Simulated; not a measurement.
# SiNH2 (doublet): PBE, r2SCAN, PBE0, B3LYP, BHLYP over vertical spin and charge gaps and displaced geometries, cc-pVDZ, part 2 of 3

Gaussian basis; cc-pVDZ, all electrons in the functionals. Earlier steps stand in the parts before.

## (15) PBE0, charge 0, quartet

File in.yaml:

```yaml
crystal:
  periodic: [false, false, false]
  atoms:
    - {symbol: Si, position_ang: [0.000000, -0.122073, 0.533276]}
    - {symbol: N, position_ang: [0.000000, 0.188076, -1.030483]}
    - {symbol: H, position_ang: [0.000000, 1.172580, 1.320024]}
    - {symbol: H, position_ang: [0.000000, -0.384678, -1.859409]}
basis:
  gaussian: {orbitals: cc-pVDZ}
magnetization: {spin_polarized: true, initial_magnetization: 3}
hamiltonian: {xc: {name: PBE0}}
output: {forces: true, orbitals: {seedname: orbitals}}
```

Launch:

```
$ dft run in.yaml --threads 1 --pin off --events-out ev --progress --plain --max-ram 2393MiB
```

The program printed:

```text
Functional definition: PBE0
  name "PBE0"
  cite "Adamo & Barone, J. Chem. Phys. 110, 6158 (1999) doi:10.1063/1.478522"
  cite "Perdew, Burke & Ernzerhof, Phys. Rev. Lett. 77, 3865 (1996) doi:10.1103/PhysRevLett.77.3865"
  parent pbe
  parameter a = 0.25
  parameter kappa = 0.804
  parameter beta = 0.06672455060314922
  exchange = (1 - a)*pbe_x(kappa = kappa, mu = beta*pi^2/3) + a*exact_x
  correlation = pbe_c(beta = beta)
407 factors; integrals over basis functions are off by at most 1.3e-3 eV
mean field evaluation 1: about -9387.3532 eV, gradient 2.1e1 eV
mean field evaluation 2: about -9385.7624 eV, gradient 2.7e1 eV
mean field evaluation 4: about -9389.3582 eV, gradient 4.7e-1 eV
mean field evaluation 8: about -9389.4435 eV, gradient 4.5e-2 eV
mean field evaluation 16: about -9389.4436 eV, gradient 4.4e-5 eV
mean field -9389.44358185 eV, -345.0556872394 hartree, gradient 1.0e-5 eV, S^2 3.756703; 1 other end points of the search recorded, 0 dependent functions left out
the calculation of the forces begins
reference -9389.44360396 eV, -345.0556880521 hartree; 13, 10 occupied and 29, 32 virtual orbitals, 407 factors
Total energy: -9389.44360396 eV, -345.0556880521 hartree
Atom 0 at     0.000000    -0.122073     0.533276 Å, force    -0.000000    -1.289924     7.537098 eV/Å
Atom 1 at     0.000000     0.188076    -1.030483 Å, force     0.000000     1.819280    -7.230000 eV/Å
Atom 2 at     0.000000     1.172580     1.320024 Å, force     0.000000    -0.167029     0.033611 eV/Å
Atom 3 at     0.000000    -0.384678    -1.859409 Å, force    -0.000000    -0.362327    -0.340709 eV/Å
Dipole moment:    -0.000000    -0.180276    -0.355540 e Å
```

Wall time 1.5 s (1 thread of Arm Neoverse V1, shared host).

From the report: ⟨S²⟩ of the determinant 3.757 (pure quartet: 3.75).

From charge 0, doublet: +3.309 eV.

Orbitals, density, ELF and potential are computed afterwards from the orbital file.

Frontier orbitals at PBE0/cc-pVDZ (alpha spin), with the share of their density that lies nearest to each atom:

| orbital | energy (eV) | lies on |
| --- | --- | --- |
| HOMO | -4.35 | Si1 71 %; N2 14 %; H3 13 % |
| LUMO | 0.98 | H4 33 %; Si1 32 %; N2 20 % |

ELF in a plane through or near 4 of the atoms.

Ten even steps from ' ' (0.00) to '@' (1.00):
```
                                                        
                          ....::....                    
                        ::--++++++==--..                
                      ..--++**####**==::..              
                      ..--++##%%%%##++--..              
                      ..==++****##**++--..              
              ::::..::--++--..::..::==--..              
          ..++####++==++**--::****..--++==::..          
          ++%%@@@@%%####%%==::%%##..++%%%%**==..        
        ..**@@@@@@@@%%##%%**::====--%%@@@@@@%%==..      
        ..##%%@@@@@@##..==%%##..==%%@@@@@@@@@@%%--      
          ==##%%%%%%##==**%%**--++@@@@@@@@@@@@%%--      
          ..--++**##%%%%@@%%**::--%%@@@@@@@@@@##::      
              ..--++##@@@@%%++....**@@@@@@@@%%++..      
                ..==##%%%%**--    ..++%%%%**--          
                  ::++****--..      ::----::            
                    ..::::..                            
                                                        
                                                        
                                                        
```
The map spans 8.8 Å across and 6.4 Å up, centred on the molecule. Atoms in the plane (x, y in Å): Si1 (0.6, 0.6), N2 (-0.7, -0.3), H3 (1.8, -0.3), H4 (-1.7, 0.0).

On the surface of density 0.002 e/bohr³ the electrostatic potential runs from -0.71 V near N2 to 2.24 V near H4.

The spin density lies nearest to Si1 49 %; N2 38 %; H3 10 %.

## (16) PBE0, charge 1, singlet

Changes to in.yaml since step 15:

```diff
@@ -9,3 +9,4 @@
   gaussian: {orbitals: cc-pVDZ}
-magnetization: {spin_polarized: true, initial_magnetization: 3}
+total_charge: 1
+magnetization: {spin_polarized: true, initial_magnetization: 0}
 hamiltonian: {xc: {name: PBE0}}
```

Launched as before.

The program printed:

```text
Functional definition: PBE0
  name "PBE0"
  cite "Adamo & Barone, J. Chem. Phys. 110, 6158 (1999) doi:10.1063/1.478522"
  cite "Perdew, Burke & Ernzerhof, Phys. Rev. Lett. 77, 3865 (1996) doi:10.1103/PhysRevLett.77.3865"
  parent pbe
  parameter a = 0.25
  parameter kappa = 0.804
  parameter beta = 0.06672455060314922
  exchange = (1 - a)*pbe_x(kappa = kappa, mu = beta*pi^2/3) + a*exact_x
  correlation = pbe_c(beta = beta)
407 factors; integrals over basis functions are off by at most 1.3e-3 eV
mean field evaluation 1: about -9359.5303 eV, gradient 7.0e1 eV
mean field evaluation 2: about -9264.3757 eV, gradient 1.1e2 eV
mean field evaluation 4: about -9381.9714 eV, gradient 1.8e1 eV
mean field evaluation 8: about -9383.8060 eV, gradient 2.3e-1 eV
mean field evaluation 16: about -9383.8806 eV, gradient 6.7e-5 eV
mean field evaluation 32: about -9383.1009 eV, gradient 4.5e0 eV
mean field -9383.90746333 eV, -344.8522386365 hartree, gradient 1.9e-5 eV, S^2 0.223398; 4 other end points of the search recorded, 0 dependent functions left out
the calculation of the forces begins
reference -9383.90748274 eV, -344.8522393497 hartree; 11, 11 occupied and 31, 31 virtual orbitals, 407 factors
Total energy: -9383.90748274 eV, -344.8522393497 hartree
Atom 0 at     0.000000    -0.122073     0.533276 Å, force     0.000000     1.523845    -0.208301 eV/Å
Atom 1 at     0.000000     0.188076    -1.030483 Å, force     0.000000    -1.088359     0.889445 eV/Å
Atom 2 at     0.000000     1.172580     1.320024 Å, force    -0.000000    -0.486324     0.477086 eV/Å
Atom 3 at     0.000000    -0.384678    -1.859409 Å, force    -0.000000     0.050838    -1.158230 eV/Å
Dipole moment:    -0.000000    -0.244008     0.395849 e Å
```

It took 2.9 s on 1 thread of Arm Neoverse V1, shared host.

From the report: ⟨S²⟩ of the determinant 0.223 (pure singlet: 0.00).

From charge 0, doublet: +8.845 eV.

The fields below are evaluated on a grid from the run's orbitals.

Frontier orbitals at PBE0/cc-pVDZ (alpha spin), with the share of their density that lies nearest to each atom:

| orbital | energy (eV) | lies on |
| --- | --- | --- |
| HOMO-1 | -16.02 | Si1 48 %; N2 34 %; H3 13 % |
| HOMO | -15.32 | N2 68 %; Si1 23 %; H4 7 % |
| LUMO | -11.11 | N2 48 %; Si1 33 %; H3 13 % |

ELF in a plane through or near 4 of the atoms.

Values, 10 rows by 14 columns:
```
0.00 0.00 0.00 0.00 0.00 0.00 0.00 0.01 0.01 0.00 0.00 0.00 0.00 0.00
0.00 0.00 0.00 0.00 0.00 0.02 0.31 0.66 0.65 0.28 0.03 0.00 0.00 0.00
0.00 0.00 0.00 0.00 0.00 0.12 0.69 0.91 0.92 0.77 0.30 0.01 0.00 0.00
0.00 0.00 0.00 0.03 0.13 0.13 0.71 0.18 0.19 0.76 0.78 0.16 0.00 0.00
0.00 0.00 0.02 0.72 0.90 0.61 0.75 0.20 0.77 0.79 0.98 0.77 0.04 0.00
0.00 0.00 0.05 0.87 0.99 0.82 0.50 0.69 0.45 1.00 1.00 0.99 0.15 0.00
0.00 0.00 0.01 0.35 0.65 0.71 0.81 0.62 0.33 0.99 1.00 0.97 0.07 0.00
0.00 0.00 0.00 0.00 0.03 0.25 0.48 0.22 0.03 0.46 0.71 0.14 0.00 0.00
0.00 0.00 0.00 0.00 0.00 0.02 0.05 0.01 0.00 0.01 0.01 0.00 0.00 0.00
0.00 0.00 0.00 0.00 0.00 0.00 0.00 0.00 0.00 0.00 0.00 0.00 0.00 0.00
```
The map spans 8.8 Å across and 6.4 Å up, centred on the molecule. Atoms in the plane (x, y in Å): Si1 (0.6, 0.6), N2 (-0.7, -0.3), H3 (1.8, -0.3), H4 (-1.7, 0.0).

On the surface of density 0.002 e/bohr³ the electrostatic potential runs from 4.66 V near N2 to 8.65 V near Si1.

The spin density lies nearest to N2 46 % (beta excess); Si1 41 %; H3 9 %.

## (17) PBE0, charge 1, triplet

Changes to in.yaml since step 16:

```diff
@@ -10,3 +10,3 @@
 total_charge: 1
-magnetization: {spin_polarized: true, initial_magnetization: 0}
+magnetization: {spin_polarized: true, initial_magnetization: 2}
 hamiltonian: {xc: {name: PBE0}}
```

Same command.

The program printed:

```text
Functional definition: PBE0
  name "PBE0"
  cite "Adamo & Barone, J. Chem. Phys. 110, 6158 (1999) doi:10.1063/1.478522"
  cite "Perdew, Burke & Ernzerhof, Phys. Rev. Lett. 77, 3865 (1996) doi:10.1103/PhysRevLett.77.3865"
  parent pbe
  parameter a = 0.25
  parameter kappa = 0.804
  parameter beta = 0.06672455060314922
  exchange = (1 - a)*pbe_x(kappa = kappa, mu = beta*pi^2/3) + a*exact_x
  correlation = pbe_c(beta = beta)
407 factors; integrals over basis functions are off by at most 1.3e-3 eV
mean field evaluation 1: about -9354.8025 eV, gradient 7.0e1 eV
mean field evaluation 2: about -9220.8529 eV, gradient 1.2e2 eV
mean field evaluation 4: about -9378.5227 eV, gradient 2.4e1 eV
mean field evaluation 8: about -9382.5746 eV, gradient 4.5e-1 eV
mean field evaluation 16: about -9382.6512 eV, gradient 8.8e-4 eV
mean field evaluation 32: about -9382.1965 eV, gradient 2.7e0 eV
mean field -9382.65121845 eV, -344.8060724886 hartree, gradient 4.6e-6 eV, S^2 2.007717; 3 other end points of the search recorded, 0 dependent functions left out
the calculation of the forces begins
reference -9382.65123828 eV, -344.8060732174 hartree; 12, 10 occupied and 30, 32 virtual orbitals, 407 factors
Total energy: -9382.65123828 eV, -344.8060732174 hartree
Atom 0 at     0.000000    -0.122073     0.533276 Å, force    -0.000000    -0.960950     5.213031 eV/Å
Atom 1 at     0.000000     0.188076    -1.030483 Å, force     0.000000     1.431291    -4.371578 eV/Å
Atom 2 at     0.000000     1.172580     1.320024 Å, force     0.000000     0.015031     0.044852 eV/Å
Atom 3 at     0.000000    -0.384678    -1.859409 Å, force    -0.000000    -0.485373    -0.886306 eV/Å
Dipole moment:    -0.000000    -0.204295     0.044723 e Å
```

Wall time 3.8 s (1 thread of Arm Neoverse V1, shared host).

From the report: ⟨S²⟩ of the determinant 2.008 (pure triplet: 2.00).

From charge 0, doublet: +10.101 eV.

## (18) PBE0, displaced geometry v1

File in.yaml:

```yaml
crystal:
  periodic: [false, false, false]
  atoms:
    - {symbol: Si, position_ang: [0.000459, -0.117484, 0.538594]}
    - {symbol: N, position_ang: [-0.000374, 0.176522, -1.036318]}
    - {symbol: H, position_ang: [0.047590, 1.220336, 1.271576]}
    - {symbol: H, position_ang: [-0.055187, -0.399736, -1.878055]}
basis:
  gaussian: {orbitals: cc-pVDZ}
magnetization: {spin_polarized: true, initial_magnetization: 1}
hamiltonian: {xc: {name: PBE0}}
output: {orbitals: {seedname: orbitals}}
```

Same command.

The program printed (excerpt; [...] marks lines left out):

```text
Functional definition: PBE0
  name "PBE0"
  cite "Adamo & Barone, J. Chem. Phys. 110, 6158 (1999) doi:10.1063/1.478522"
  cite "Perdew, Burke & Ernzerhof, Phys. Rev. Lett. 77, 3865 (1996) doi:10.1103/PhysRevLett.77.3865"
  parent pbe
[...]
408 factors; integrals over basis functions are off by at most 1.1e-3 eV
[...]
mean field -9392.75987654 eV, -345.1775588217 hartree, gradient 2.2e-5 eV, S^2 0.759769; 0 other end points of the search recorded, 0 dependent functions left out
reference -9392.75989781 eV, -345.1775596033 hartree; 12, 11 occupied and 30, 31 virtual orbitals, 408 factors
Total energy: -9392.75989781 eV, -345.1775596033 hartree
```

Wall time 1.4 s (1 thread of Arm Neoverse V1, shared host).

From the report: ⟨S²⟩ of the determinant 0.760 (pure doublet: 0.75).

From charge 0, doublet: -0.007 eV.

## (19) PBE0, displaced geometry v2

File in.yaml:

```yaml
crystal:
  periodic: [false, false, false]
  atoms:
    - {symbol: Si, position_ang: [0.054491, -0.122370, 0.529022]}
    - {symbol: N, position_ang: [-0.110383, 0.196153, -1.023143]}
    - {symbol: H, position_ang: [-0.033763, 1.148233, 1.319184]}
    - {symbol: H, position_ang: [0.049346, -0.464295, -1.842035]}
basis:
  gaussian: {orbitals: cc-pVDZ}
magnetization: {spin_polarized: true, initial_magnetization: 1}
hamiltonian: {xc: {name: PBE0}}
output: {orbitals: {seedname: orbitals}}
```

Same command.

The program printed (excerpt; [...] marks lines left out):

```text
Functional definition: PBE0
  name "PBE0"
  cite "Adamo & Barone, J. Chem. Phys. 110, 6158 (1999) doi:10.1063/1.478522"
  cite "Perdew, Burke & Ernzerhof, Phys. Rev. Lett. 77, 3865 (1996) doi:10.1103/PhysRevLett.77.3865"
  parent pbe
[...]
409 factors; integrals over basis functions are off by at most 1.3e-3 eV
[...]
mean field -9392.68862322 eV, -345.1749403104 hartree, gradient 2.4e-5 eV, S^2 0.758517; 0 other end points of the search recorded, 0 dependent functions left out
reference -9392.68864431 eV, -345.1749410854 hartree; 12, 11 occupied and 30, 31 virtual orbitals, 409 factors
Total energy: -9392.68864431 eV, -345.1749410854 hartree
```

Wall time 1.4 s (1 thread of Arm Neoverse V1, shared host).

From the report: ⟨S²⟩ of the determinant 0.759 (pure doublet: 0.75).

From charge 0, doublet: +0.064 eV.

## (20) B3LYP, charge 0, doublet

File in.yaml:

```yaml
crystal:
  periodic: [false, false, false]
  atoms:
    - {symbol: Si, position_ang: [0.000000, -0.122073, 0.533276]}
    - {symbol: N, position_ang: [0.000000, 0.188076, -1.030483]}
    - {symbol: H, position_ang: [0.000000, 1.172580, 1.320024]}
    - {symbol: H, position_ang: [0.000000, -0.384678, -1.859409]}
basis:
  gaussian: {orbitals: cc-pVDZ}
magnetization: {spin_polarized: true, initial_magnetization: 1}
hamiltonian: {xc: {name: B3LYP}}
```

The command is unchanged.

The program printed (excerpt; [...] marks lines left out):

```text
Functional definition: B3LYP
  name "B3LYP"
  cite "Stephens, Devlin, Chabalowski & Frisch, J. Phys. Chem. 98, 11623 (1994) doi:10.1021/j100096a001"
  cite "Becke, Phys. Rev. A 38, 3098 (1988) doi:10.1103/PhysRevA.38.3098"
  cite "Lee, Yang & Parr, Phys. Rev. B 37, 785 (1988) doi:10.1103/PhysRevB.37.785"
  cite "Vosko, Wilk & Nusair, Can. J. Phys. 58, 1200 (1980) doi:10.1139/p80-159"
[...]
407 factors; integrals over basis functions are off by at most 1.3e-3 eV
[...]
mean field -9398.47362116 eV, -345.3875350634 hartree, gradient 2.9e-5 eV, S^2 0.757436; 0 other end points of the search recorded, 0 dependent functions left out
reference -9398.47381658 eV, -345.3875422450 hartree; 12, 11 occupied and 30, 31 virtual orbitals, 407 factors
Total energy: -9398.47381658 eV, -345.3875422450 hartree
```

It took 1.3 s on 1 thread of Arm Neoverse V1, shared host.

From the report: ⟨S²⟩ of the determinant 0.757 (pure doublet: 0.75).

## (21) B3LYP, charge 0, quartet

Changes to in.yaml since step 20:

```diff
@@ -9,3 +9,3 @@
   gaussian: {orbitals: cc-pVDZ}
-magnetization: {spin_polarized: true, initial_magnetization: 1}
+magnetization: {spin_polarized: true, initial_magnetization: 3}
 hamiltonian: {xc: {name: B3LYP}}
```

The command is unchanged.

The program printed (excerpt; [...] marks lines left out):

```text
Functional definition: B3LYP
  name "B3LYP"
  cite "Stephens, Devlin, Chabalowski & Frisch, J. Phys. Chem. 98, 11623 (1994) doi:10.1021/j100096a001"
  cite "Becke, Phys. Rev. A 38, 3098 (1988) doi:10.1103/PhysRevA.38.3098"
  cite "Lee, Yang & Parr, Phys. Rev. B 37, 785 (1988) doi:10.1103/PhysRevB.37.785"
  cite "Vosko, Wilk & Nusair, Can. J. Phys. 58, 1200 (1980) doi:10.1139/p80-159"
[...]
407 factors; integrals over basis functions are off by at most 1.3e-3 eV
[...]
mean field -9394.93606531 eV, -345.2575322837 hartree, gradient 2.8e-5 eV, S^2 3.756238; 1 other end points of the search recorded, 0 dependent functions left out
reference -9394.93625912 eV, -345.2575394061 hartree; 13, 10 occupied and 29, 32 virtual orbitals, 407 factors
Total energy: -9394.93625912 eV, -345.2575394061 hartree
```

Run time: 1.3 s. Hardware: 1 thread of Arm Neoverse V1, shared host.

From the report: ⟨S²⟩ of the determinant 3.756 (pure quartet: 3.75).

From charge 0, doublet: +3.538 eV.

## (22) B3LYP, charge 1, singlet

Changes to in.yaml since step 21:

```diff
@@ -9,3 +9,4 @@
   gaussian: {orbitals: cc-pVDZ}
-magnetization: {spin_polarized: true, initial_magnetization: 3}
+total_charge: 1
+magnetization: {spin_polarized: true, initial_magnetization: 0}
 hamiltonian: {xc: {name: B3LYP}}
```

Same command.

The program printed (excerpt; [...] marks lines left out):

```text
Functional definition: B3LYP
  name "B3LYP"
  cite "Stephens, Devlin, Chabalowski & Frisch, J. Phys. Chem. 98, 11623 (1994) doi:10.1021/j100096a001"
  cite "Becke, Phys. Rev. A 38, 3098 (1988) doi:10.1103/PhysRevA.38.3098"
  cite "Lee, Yang & Parr, Phys. Rev. B 37, 785 (1988) doi:10.1103/PhysRevB.37.785"
  cite "Vosko, Wilk & Nusair, Can. J. Phys. 58, 1200 (1980) doi:10.1139/p80-159"
[...]
407 factors; integrals over basis functions are off by at most 1.3e-3 eV
[...]
mean field -9389.65395222 eV, -345.0634182080 hartree, gradient 4.7e-6 eV, S^2 0.061216; 4 other end points of the search recorded, 0 dependent functions left out
reference -9389.65412120 eV, -345.0634244178 hartree; 11, 11 occupied and 31, 31 virtual orbitals, 407 factors
Total energy: -9389.65412120 eV, -345.0634244178 hartree
```

It took 3.3 s on 1 thread of Arm Neoverse V1, shared host.

From the report: ⟨S²⟩ of the determinant 0.061 (pure singlet: 0.00).

From charge 0, doublet: +8.820 eV.

## (23) B3LYP, charge 1, triplet

Changes to in.yaml since step 22:

```diff
@@ -10,3 +10,3 @@
 total_charge: 1
-magnetization: {spin_polarized: true, initial_magnetization: 0}
+magnetization: {spin_polarized: true, initial_magnetization: 2}
 hamiltonian: {xc: {name: B3LYP}}
```

Launched as before.

The program printed (excerpt; [...] marks lines left out):

```text
Functional definition: B3LYP
  name "B3LYP"
  cite "Stephens, Devlin, Chabalowski & Frisch, J. Phys. Chem. 98, 11623 (1994) doi:10.1021/j100096a001"
  cite "Becke, Phys. Rev. A 38, 3098 (1988) doi:10.1103/PhysRevA.38.3098"
  cite "Lee, Yang & Parr, Phys. Rev. B 37, 785 (1988) doi:10.1103/PhysRevB.37.785"
  cite "Vosko, Wilk & Nusair, Can. J. Phys. 58, 1200 (1980) doi:10.1139/p80-159"
[...]
407 factors; integrals over basis functions are off by at most 1.3e-3 eV
[...]
mean field -9388.29934049 eV, -345.0136371453 hartree, gradient 3.4e-6 eV, S^2 2.007068; 3 other end points of the search recorded, 0 dependent functions left out
reference -9388.29951248 eV, -345.0136434658 hartree; 12, 10 occupied and 30, 32 virtual orbitals, 407 factors
Total energy: -9388.29951248 eV, -345.0136434658 hartree
```

It took 3 s on 1 thread of Arm Neoverse V1, shared host.

From the report: ⟨S²⟩ of the determinant 2.007 (pure triplet: 2.00).

From charge 0, doublet: +10.174 eV.

## (24) B3LYP, displaced geometry v1

File in.yaml:

```yaml
crystal:
  periodic: [false, false, false]
  atoms:
    - {symbol: Si, position_ang: [0.000459, -0.117484, 0.538594]}
    - {symbol: N, position_ang: [-0.000374, 0.176522, -1.036318]}
    - {symbol: H, position_ang: [0.047590, 1.220336, 1.271576]}
    - {symbol: H, position_ang: [-0.055187, -0.399736, -1.878055]}
basis:
  gaussian: {orbitals: cc-pVDZ}
magnetization: {spin_polarized: true, initial_magnetization: 1}
hamiltonian: {xc: {name: B3LYP}}
```

Launched as before.

The program printed (excerpt; [...] marks lines left out):

```text
Functional definition: B3LYP
  name "B3LYP"
  cite "Stephens, Devlin, Chabalowski & Frisch, J. Phys. Chem. 98, 11623 (1994) doi:10.1021/j100096a001"
  cite "Becke, Phys. Rev. A 38, 3098 (1988) doi:10.1103/PhysRevA.38.3098"
  cite "Lee, Yang & Parr, Phys. Rev. B 37, 785 (1988) doi:10.1103/PhysRevB.37.785"
  cite "Vosko, Wilk & Nusair, Can. J. Phys. 58, 1200 (1980) doi:10.1139/p80-159"
[...]
408 factors; integrals over basis functions are off by at most 1.1e-3 eV
[...]
mean field -9398.48563014 eV, -345.3879763852 hartree, gradient 3.6e-5 eV, S^2 0.758038; 0 other end points of the search recorded, 0 dependent functions left out
reference -9398.48582693 eV, -345.3879836170 hartree; 12, 11 occupied and 30, 31 virtual orbitals, 408 factors
Total energy: -9398.48582693 eV, -345.3879836170 hartree
```

It took 1.3 s on 1 thread of Arm Neoverse V1, shared host.

From the report: ⟨S²⟩ of the determinant 0.758 (pure doublet: 0.75).

From charge 0, doublet: -0.012 eV.

## (25) B3LYP, displaced geometry v2

File in.yaml:

```yaml
crystal:
  periodic: [false, false, false]
  atoms:
    - {symbol: Si, position_ang: [0.054491, -0.122370, 0.529022]}
    - {symbol: N, position_ang: [-0.110383, 0.196153, -1.023143]}
    - {symbol: H, position_ang: [-0.033763, 1.148233, 1.319184]}
    - {symbol: H, position_ang: [0.049346, -0.464295, -1.842035]}
basis:
  gaussian: {orbitals: cc-pVDZ}
magnetization: {spin_polarized: true, initial_magnetization: 1}
hamiltonian: {xc: {name: B3LYP}}
```

The command is unchanged.

The program printed (excerpt; [...] marks lines left out):

```text
Functional definition: B3LYP
  name "B3LYP"
  cite "Stephens, Devlin, Chabalowski & Frisch, J. Phys. Chem. 98, 11623 (1994) doi:10.1021/j100096a001"
  cite "Becke, Phys. Rev. A 38, 3098 (1988) doi:10.1103/PhysRevA.38.3098"
  cite "Lee, Yang & Parr, Phys. Rev. B 37, 785 (1988) doi:10.1103/PhysRevB.37.785"
  cite "Vosko, Wilk & Nusair, Can. J. Phys. 58, 1200 (1980) doi:10.1139/p80-159"
[...]
409 factors; integrals over basis functions are off by at most 1.3e-3 eV
[...]
mean field -9398.41135556 eV, -345.3852468449 hartree, gradient 4.4e-5 eV, S^2 0.757047; 0 other end points of the search recorded, 0 dependent functions left out
reference -9398.41154975 eV, -345.3852539812 hartree; 12, 11 occupied and 30, 31 virtual orbitals, 409 factors
Total energy: -9398.41154975 eV, -345.3852539812 hartree
```

It took 1.3 s on 1 thread of Arm Neoverse V1, shared host.

From the report: ⟨S²⟩ of the determinant 0.757 (pure doublet: 0.75).

From charge 0, doublet: +0.062 eV.

(Part 2 of 3 ends here.)
